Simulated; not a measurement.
We consider rock-salt RbBr, described by Hartree–Fock (PAW).

Numerical settings: plane-wave cutoff 460 eV, 6×6×6 k mesh, Fermi–Dirac smearing 0.01 eV, scalar-relativistic PAW data made under PBE.

The direct gap at Γ against volume; x = 100 ln(V/47.277 Å³). One gap is withheld.

```json
[
 {"V (Å³/atom)": "44.913", "x": "-5.13", "gap (eV)": "?"},
 {"V (Å³/atom)": "45.957", "x": "-2.83", "gap (eV)": "11.424"},
 {"V (Å³/atom)": "47.277", "x": "0.00", "gap (eV)": "11.323"},
 {"V (Å³/atom)": "48.459", "x": "2.47", "gap (eV)": "11.237"},
 {"V (Å³/atom)": "49.641", "x": "4.88", "gap (eV)": "11.155"}
]
```

Task: Fit a straight line to the rows shown, give the volume deformation potential and predict the withheld gap.

Result: Means of the 4 rows: x̄ = 1.130, ȳ = 11.2848 eV. Σ(x − x̄)(y − ȳ) = -1.1452 and Σ(x − x̄)² = 32.817, so the slope is -0.0349 eV per unit of x, and dE_g/d ln V = -3.5 eV. At x = -5.13: 11.2848 + (-0.0349) × (-5.13 − (1.130)) = 11.503 eV. The run gives 11.508 eV, 0.005 eV above the line.

Measured, for comparison: band gap 7.2 eV (temperature not stated, no zero-point or thermal correction; as tabulated in Aguado et al. (1998), arXiv:cond-mat/9809176).

Spin–orbit coupling is not included.

Note: the cell's volume is over a tenth larger than the published one, as Hartree–Fock leaves out electron correlation and with it the dispersion attraction between the ions.
